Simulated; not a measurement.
# 1T (CdI2-type) ZrSe₂

The numbers are results of r²SCAN-D4 (plane waves, PAW), not measurements.

Settings: plane-wave cutoff 500 eV, 12×12×8 k mesh (along the axes of the cell as run), Fermi–Dirac smearing 0.05 eV, scalar-relativistic PAW data made under PBE.

Cell: relaxed at this level.

| Quantity | Value |
|---|---|
| equilibrium volume per atom | 26.06 Å³/atom |
| lattice parameter a | 3.797 Å |
| c axis length | 6.262 Å |
| band gap | 0.71 eV (on the SCF k mesh) |

Measured, for comparison: band gap 1.18 eV (temperature not stated, not corrected to a static lattice, fundamental, indirect, our sources range from 0.90 to 1.20; as tabulated in Rybak et al. (2022), arXiv:2210.12074); lattice constant a 3.77 Å (temperature not stated, not corrected to a static lattice; as tabulated in Björkman (2014), arXiv:1406.2436); lattice parameter c 6.122 Å (temperature not stated, zero-point anharmonic expansion removed (computed with revB86b-DF2); no thermal correction; as tabulated in Björkman (2014), arXiv:1406.2436). Computed (rounded) less measured: lattice constant a +0.7 %, lattice parameter c +2.3 %.

Spin–orbit coupling is not included.

Static lattice: no zero-point or thermal effects.

The result took about 80 core-seconds (a rough figure).
